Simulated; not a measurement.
### Question
CaF2 (fluorite, Fm-3m) is relaxed with the unnamed program at the PBEsol level (PAW). What lattice parameters of the conventional cell result?

### Answer
a = 5.420 Å.

### Question
Is it a metal or does it have a gap at this level?

### Answer
A gap of 7.25 eV, indirect.

Measured, for comparison: gap (eV) 11.80 [indirect; temperature not stated; as given in E. Cadelano, G. Cappellini, The European Physical Journal B (2011), arXiv:1107.5962] against 7.25; HSE06 9.51; a (Å) 5.466 [temperature not stated; as given in M. Råsander, M. A. Moram, The Journal of Chemical Physics (2015), arXiv:1505.02379] against 5.420. The calculation is for a static lattice.

The cell was relaxed with PBEsol under the symmetry of its start.

Potentials: the earlier of the program's two PAW sets. The files were generated under PBE; for other functionals the program regenerates the frozen cores, and for LDA and PBEsol the local potential too.
